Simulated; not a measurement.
We consider zinc-blende HgSe, described by r²SCAN+SOC (plane waves, PAW).

Numerical settings: plane-wave cutoff 560 eV, 10×10×10 k mesh, Fermi–Dirac smearing 0.01 eV, PAW data made under PBE.

Energies at three volumes about the minimum:

```tsv
V (Å³/atom)	E − E_lowest (meV/atom)
28.646	1.96
29.231	0.00
29.815	1.81
```

Problem. Fit a parabola by hand: where is the minimum, what lattice constant follows, and what is the bulk modulus?

Solution. Slopes: (0.00 − 1.96)/(29.231 − 28.646) = -3.350 and (1.81 − 0.00)/(29.815 − 29.231) = 3.099 meV/Å³. Curvature E″ = 2 × (3.099 − (-3.350))/(29.815 − 28.646) = 11.033 meV/Å⁶. From the middle of the first interval, the slope vanishes at V0 = 28.9385 − (-3.350)/11.033 = 29.242 Å³/atom. B = V0 E″ = 29.242 × 11.033 meV/Å³ × 0.1602 GPa per meV/Å³ = 51.7 GPa. With 8 atoms in the cube, a = (8 × 29.242)^(1/3) = 6.162 Å. The full Birch–Murnaghan fit to all volumes gives V0 = 29.231 Å³/atom and B0 = 51.5 GPa.

Measured, for comparison: bulk modulus 50 GPa (temperature not stated, not corrected to a static lattice, our sources range from 48.5 to 51.6; as tabulated in Toher et al. (2017), arXiv:1611.05714); lattice constant a 6.085 Å (293 K, not corrected to a static lattice; as tabulated in Cardona et al. (2009), arXiv:0908.2634). Computed (rounded) less measured: bulk modulus +3 % (inside the range of the sources held).
